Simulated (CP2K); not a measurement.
# GFN1-xTB run of [NO3]− (nitrate)

Aim: the vertical ionisation energy of [NO3]− (nitrate) at GFN1-xTB, from 2 runs. 

The calculation is run with CP2K 2026.2.

**Experimental background.**

Infrared spectroscopy of nitrate enclosed in a cationic sodium tert-butoxide cage, [Na₁₃(OtBu)₁₂]⁺, gives the antisymmetric stretch at 1401 cm⁻¹ and the out-of-plane bend at 834 cm⁻¹ [2]. With ¹⁵N these bands move down to 1369 and 815 cm⁻¹, which confirms their origin [2]. The shifts of 32 and 19 cm⁻¹ test the calculated motion of nitrogen in each mode.

Infrared spectra of UV-photolysed ices, NH₃/O₂ and a water-poor H₂O/CO₂/NH₃/O₂ mixture, show two strong nitrate bands at 1385 and 1335 cm⁻¹ once heating to 160 K has driven off the ammonia; they almost vanish in water-dominated ices [1]. In the free, trigonal planar ion the antisymmetric stretch is doubly degenerate, so the pair probably reflects a degeneracy lifted by the surroundings. A calculation on the isolated ion gives one frequency here, not two.

Raman spectroscopy of the caged ion places the symmetric stretch at 1076 cm⁻¹, unchanged by ¹⁵N [2], as expected for a mode in which nitrogen stays at rest.

All these are observed fundamentals of an ion in contact with its neighbours. Anharmonicity puts the harmonic frequencies of the stretches higher, by roughly 1 to 3%.

Sources

[1] "Origin of the 6.85 micron band near young stellar objects: The ammonium ion (NH4+) revisited" (2002, arXiv:astro-ph/0212230)
[2] "Endohedral Mixed Aggregates: Sodium Alkoxide Cages with Organic or Inorganic Central Anions and Variable Hull" (2021, doi:10.1002/chem.202100912)

This is context; the session makes no direct comparison.

### Step 1. The structure to begin with

[NO3]− has 4 atoms, charge -1, and is taken as a singlet. As SMILES, `O=[N+]([O-])[O-]`. The coordinates come from a PBE0-D4/def2-TZVPD relaxation.

Bond lengths: O1–N2 1.247 Å, N2–O3 1.247 Å, N2–O4 1.247 Å. Angles: O1–N2–O3 120.0°, O1–N2–O4 120.0°, O3–N2–O4 120.0°.

### Step 2. A single-point energy at GFN1-xTB

calc.inp

```
&GLOBAL
 PROJECT calc
 RUN_TYPE ENERGY
 PRINT_LEVEL MEDIUM
&END GLOBAL

&FORCE_EVAL
 METHOD Quickstep
 &DFT
  CHARGE -1
  MULTIPLICITY 1
  # Quickstep
  &QS
   METHOD XTB
   EPS_DEFAULT 1.0E-10
   &XTB
    GFN_TYPE 1
    CHECK_ATOMIC_CHARGES F
   &END XTB
  &END QS
  &POISSON
   PERIODIC NONE
   POISSON_SOLVER ANALYTIC
  &END POISSON
  &SCF
   SCF_GUESS ATOMIC
   EPS_SCF 1.0E-06
   MAX_SCF 80
   &DIAGONALIZATION
    ALGORITHM STANDARD
   &END DIAGONALIZATION
   &MIXING
    METHOD BROYDEN_MIXING
    ALPHA 0.2
    NBUFFER 8
   &END MIXING
  &END SCF
  &PRINT
   &MOMENTS
    PERIODIC F
    REFERENCE COM
    MAX_MOMENT 1
   &END MOMENTS
   &MO ON
    ENERGIES T
    OCCUPATION_NUMBERS T
    NDIGITS 6
    &EACH
     QS_SCF 0
    &END EACH
    ADD_LAST NUMERIC
   &END MO
   &HIRSHFELD OFF
   &END HIRSHFELD
  &END PRINT
 &END DFT
 &SUBSYS
  &CELL
   ABC [angstrom] 13.2 13.7 13.9
   PERIODIC NONE
  &END CELL
  &COORD
   SCALED T
   O    0.53369508   0.55737628   0.56755216
   N    0.51123144   0.51912518   0.48902482
   O    0.54687083   0.43785803   0.46707374
   O    0.45312917   0.56214197   0.43244784
  &END COORD
 &END SUBSYS
&END FORCE_EVAL
```

Command:

```console
$ OMP_NUM_THREADS=1 cp2k.psmp -i calc.inp -o calc.out
```

The program printed:

```text
CP2K| version string:                                       CP2K version 2026.2
 CP2K| Input file name                                                  calc.inp

 GLOBAL| Basis set file name                                           BASIS_SET
 GLOBAL| Potential file name                                           POTENTIAL
 GLOBAL| Coordinate file name                                      __STD_INPUT__
 GLOBAL| Method name                                                        CP2K
 GLOBAL| Project name                                                       calc
 GLOBAL| Run type                                                         ENERGY
 GLOBAL| FFT library                                                       FFTW3
 GLOBAL| Diagonalization library                                       ScaLAPACK
 GLOBAL| Global print level                                               MEDIUM
 GLOBAL| Total number of message passing processes                             1
 GLOBAL| Number of threads for this process                                    1
 GLOBAL| CPU model name                                                  UNKNOWN

 CELL| Volume [angstrom^3]:                                          2513.676000
 CELL| Vector a [angstrom]:      13.200     0.000     0.000   |a| =    13.200000
 CELL| Vector b [angstrom]:       0.000    13.700     0.000   |b| =    13.700000
 CELL| Vector c [angstrom]:       0.000     0.000    13.900   |c| =    13.900000
 CELL| Angle (b,c), alpha [degree]:                                    90.000000
 CELL| Angle (a,c), beta  [degree]:                                    90.000000
 CELL| Angle (a,b), gamma [degree]:                                    90.000000
 CELL| Numerically orthorhombic:                                             YES
 CELL| Periodicity                                                          NONE

 GENERATE|  Preliminary Number of Bonds generated:                             0
 GENERATE|  Achieved consistency in connectivity generation.

 xTB| Parameter file                                             xTB1_parameters
 xTB| Basis expansion STO-NG                                                   6
 xTB| Basis expansion STO-NG for Hydrogen                                      4
 xTB| Repulsive pair potential accuracy                               0.1000E-09
 xTB| Repulsive enhancement factor                                      0.000000
 xTB| Halogen interaction potential                                            T
 xTB| Halogen interaction potential cutoff radius                         20.000
 xTB| Nonbonded interactions                                                   F
 xTB| vdW potential type:                                              DFTD3(BJ)
 xTB| D3 Dispersion: Parameter                                         dftd3.dat
 xTB| Huckel constants ks kp kd                        1.850     2.250     2.000
 xTB| Huckel constants ksp k2sh                                  2.080     2.850
 xTB| Mataga-Nishimoto exponent                                            2.000
 xTB| Repulsion potential exponent                                         1.500
 xTB| Coordination number scaling kcn(s) kcn(p) kc     0.006    -0.003    -0.005
 xTB| Electronegativity scaling                                           -0.007
 xTB| Halogen potential scaling kxr kx2                          1.300     0.440
 xTB| SCC mixer:                                                       AUTO
 xTB| tblite accuracy:                                                 1.000E+00
 xTB| tblite SCC mixer damping:                                            0.400
 xTB| tblite SCC mixer iterations:                                           250
 xTB| tblite SCC mixer memory:                                               250
 xTB| tblite SCC mixer solver:                                         GVD
 xTB| tblite SCC mixer omega0:                                         1.000E-02
 xTB| tblite SCC mixer min weight:                                     1.000E+00
 xTB| tblite SCC mixer max weight:                                     1.000E+05
 xTB| tblite SCC mixer weight factor:                                  1.000E-02

 vdW POTENTIAL|                                                   Pair Potential
 vdW POTENTIAL|          DFT-D3 (Version 3.1)
 vdW POTENTIAL|          Potential Form: S. Grimme et al, JCP 132: 154104 (2010)
 vdW POTENTIAL|          BJ Damping: S. Grimme et al, JCC 32: 1456 (2011)
 vdW POTENTIAL|          Cutoff Radius [Bohr]:                             15.00
 vdW POTENTIAL|          s6 Scaling Factor:                               1.0000
 vdW POTENTIAL|          a1 Damping Factor:                               0.6300
 vdW POTENTIAL|          s8 Scaling Factor:                               2.4000
 vdW POTENTIAL|          a2 Damping Factor:                               5.0000
 vdW POTENTIAL|          Cutoff for CN calculation:                   0.1000E-05

 ATOMIC KIND INFORMATION

  1. Atomic kind: O                                     Number of atoms:       3

     Orbital Basis Set                                             Oxygen_STO-6G

       Number of orbital shell sets:                                           2
       Number of orbital shells:                                               2
       Number of primitive Cartesian functions:                               12
       Number of Cartesian basis functions:                                    4
       Number of spherical basis functions:                                    4
       Norm type:                                                              2

     AE Potential information for                                         Oxygen
       Gaussian exponent of the core charge distribution:               3.753049
       Electronic configuration (s p d ...):                       2   4   0   0

  2. Atomic kind: N                                     Number of atoms:       1

     Orbital Basis Set                                           Nitrogen_STO-6G

       Number of orbital shell sets:                                           2
       Number of orbital shells:                                               2
       Number of primitive Cartesian functions:                               12
       Number of Cartesian basis functions:                                    4
       Number of spherical basis functions:                                    4
       Norm type:                                                              2

     AE Potential information for                                       Nitrogen
       Gaussian exponent of the core charge distribution:               3.555556
       Electronic configuration (s p d ...):                       2   3   0   0

 MOLECULE KIND INFORMATION

 All atoms are their own molecule, skipping detailed information

 TOTAL NUMBERS AND MAXIMUM NUMBERS

  Total number of            - Atomic kinds:                                   2
                             - Atoms:                                          4
                             - Shell sets:                                     8
                             - Shells:                                         8
                             - Primitive Cartesian functions:                 48
                             - Cartesian basis functions:                     16
                             - Spherical basis functions:                     16

  Maximum angular momentum of the orbital basis functions:                     1

 MODULE QUICKSTEP: ATOMIC COORDINATES IN ANGSTROM

   Atom Kind Element         X             Y             Z       Z(eff)     Mass
      1    1 O     8      7.044775      7.636055      7.888975   6.0000  15.9994
      2    2 N     7      6.748255      7.112015      6.797445   5.0000  14.0067
      3    1 O     8      7.218695      5.998655      6.492325   6.0000  15.9994
      4    1 O     8      5.981305      7.701345      6.011025   6.0000  15.9994

 SCF PARAMETERS         Density guess:                                    ATOMIC
                        --------------------------------------------------------
                        max_scf:                                              80
                        max_scf_history:                                       0
                        max_diis:                                              4
                        --------------------------------------------------------
                        eps_scf:                                        1.00E-06
                        eps_scf_history:                                0.00E+00
                        eps_diis:                                       1.00E-01
                        eps_eigval:                                     1.00E-05
                        --------------------------------------------------------
                        level_shift [a.u.]:                             0.000000
                        --------------------------------------------------------
                        Mixing method:                            BROYDEN_MIXING
                                                charge density mixing in g-space
                        --------------------------------------------------------
                        No outer SCF

 PW_GRID| Information for grid number                                          1
 PW_GRID| Cutoff [a.u.]                                                      1.0
 PW_GRID| spherical cutoff:                                                   NO
 PW_GRID|   Bounds   1             -6       5                Points:          12
 PW_GRID|   Bounds   2             -6       5                Points:          12
 PW_GRID|   Bounds   3             -6       5                Points:          12
 PW_GRID| Volume element (a.u.^3)   9.817         Volume (a.u.^3)     16963.1267
 PW_GRID| Grid span                                                    FULLSPACE

 POISSON| Solver                                                        ANALYTIC
 POISSON| Periodicity                                                       NONE

 Extrapolation method: initial_guess

 Number of electrons:                                                         24
 Number of occupied orbitals:                                                 12
 Number of molecular orbitals:                                                12

 Number of orbital functions:                                                 16
 Number of independent orbital functions:                                     16

 SCF WAVEFUNCTION OPTIMIZATION

  Step     Update method      Time    Convergence         Total energy    Change
  ------------------------------------------------------------------------------
     1 NoMix/Diag. 0.20E+00    0.0     0.88623768       -17.1634783637 -1.72E+01
     2 Mixing/Diag.0.20E+00    0.0     1.15960412       -16.7866534264  3.77E-01
     3 Broy./Diag. 0.20E+00    0.0     0.73340055       -17.5140557545 -7.27E-01
     4 Broy./Diag. 0.20E+00    0.0     0.07678808       -17.5236215296 -9.57E-03
     5 Broy./Diag. 0.20E+00    0.0     0.05737485       -17.3496086994  1.74E-01
     6 Broy./Diag. 0.20E+00    0.0     0.06218481       -17.3971145888 -4.75E-02
     7 Broy./Diag. 0.20E+00    0.0     0.00479341       -17.4343281915 -3.72E-02
     8 Broy./Diag. 0.20E+00    0.0     0.00008586       -17.4310575581  3.27E-03
     9 Broy./Diag. 0.20E+00    0.0     0.00153705       -17.4287725747  2.28E-03
    10 Broy./Diag. 0.20E+00    0.0     0.00004197       -17.4295698829 -7.97E-04
    11 Broy./Diag. 0.20E+00    0.0     0.00000601       -17.4295438623  2.60E-05
    12 Broy./Diag. 0.20E+00    0.0     0.00001918       -17.4295453248 -1.46E-06
    13 Broy./Diag. 0.20E+00    0.0     0.00000030       -17.4295447166  6.08E-07

  *** SCF run converged in    13 steps ***

  Core Hamiltonian energy:                                    -17.74925406089122
  Repulsive potential energy:                                   0.04333917045478
  Electronic energy:                                            0.27563618953624
  DFTB3 3rd order energy:                                       0.00134395506924
  Dispersion energy:                                           -0.00060997079432
  Correction for halogen bonding:                               0.00000000000000

  Total energy:                                               -17.42954471662527

 MULLIKEN POPULATION ANALYSIS

  # Atom   Element   Kind        Atomic population                    Net charge
       1     O          1                 6.649095                     -0.649095
       3     O          1                 6.649096                     -0.649096
       4     O          1                 6.649095                     -0.649095
       2     N          2                 4.052714                      0.947286
 # Total charge                          24.000000                     -1.000000

 TB_DIPOLE| Dipole type                                             non-periodic
 TB_DIPOLE| Ref. Point [Bohr]      12.75235873      13.43976548      12.84530457
 TB_DIPOLE| Moment [a.u.]          -0.00000823      -0.00000582       0.00000765
 TB_DIPOLE| Moment [Debye]         -0.00002093      -0.00001479       0.00001944
 TB_DIPOLE| Derivative [a.u.]       0.00000000       0.00000000       0.00000000

 MO| EIGENVALUES AND OCCUPATION NUMBERS
 MO|
 MO|  Index      Eigenvalue [a.u.]        Eigenvalue [eV]             Occupation
 MO|      1              -0.673572             -18.328827               2.000000
 MO|      2              -0.571752             -15.558175               2.000000
 MO|      3              -0.571752             -15.558166               2.000000
 MO|      4              -0.429580             -11.689479               2.000000
 MO|      5              -0.422929             -11.508477               2.000000
 MO|      6              -0.388838             -10.580808               2.000000
 MO|      7              -0.388837             -10.580806               2.000000
 MO|      8              -0.270529              -7.361470               2.000000
 MO|      9              -0.270529              -7.361464               2.000000
 MO|     10              -0.262928              -7.154642               2.000000
 MO|     11              -0.262928              -7.154623               2.000000
 MO|     12              -0.241126              -6.561367               2.000000
 MO| Sum:                                                              24.000000
 MO| E(Fermi):           -0.241126 a.u.         -6.561367 eV

 ENERGY| Total FORCE_EVAL ( QS ) energy [hartree]            -17.429544716625269

 MEMORY| Estimated peak process memory [MiB]                                 150

 -------------------------------------------------------------------------------
 ----                             MULTIGRID INFO                            ----
 -------------------------------------------------------------------------------
 total grid count     :           600              cutoff [a.u.]            1.00

 -------------------------------------------------------------------------------
 -                                                                             -
 -                                T I M I N G                                  -
 -                                                                             -
 -------------------------------------------------------------------------------
 SUBROUTINE                       CALLS  ASD         SELF TIME        TOTAL TIME
                                MAXIMUM       AVERAGE  MAXIMUM  AVERAGE  MAXIMUM
 CP2K                                 1  1.0    0.004    0.004    0.066    0.066
 qs_init_subsys                       1  2.0    0.002    0.002    0.052    0.052
 qs_dispersion_pairpot_init           1  3.0    0.047    0.047    0.047    0.047
 qs_energies                          1  2.0    0.000    0.000    0.009    0.009
 scf_env_do_scf                       1  3.0    0.000    0.000    0.008    0.008
 scf_env_do_scf_inner_loop           13  4.0    0.000    0.000    0.008    0.008
 qs_scf_new_mos                      13  5.0    0.000    0.000    0.006    0.006
 calculate_dm_sparse                 14  6.0    0.000    0.000    0.004    0.004
 cp_dbcsr_plus_fm_fm_t               14  7.0    0.000    0.000    0.004    0.004
 dbcsr_multiply_generic              14  8.0    0.000    0.000    0.003    0.003
 parser_read_line                   240  3.0    0.000    0.000    0.002    0.002
 parser_read_line_low                 2  4.0    0.002    0.002    0.002    0.002
 make_m2s                            28  9.0    0.000    0.000    0.001    0.001
 -------------------------------------------------------------------------------

 -------------------------------------------------------------------------------
```

It took 0.26 s on 1 thread of Arm Neoverse V2, shared host.

(Continued in part 2 of 2.)
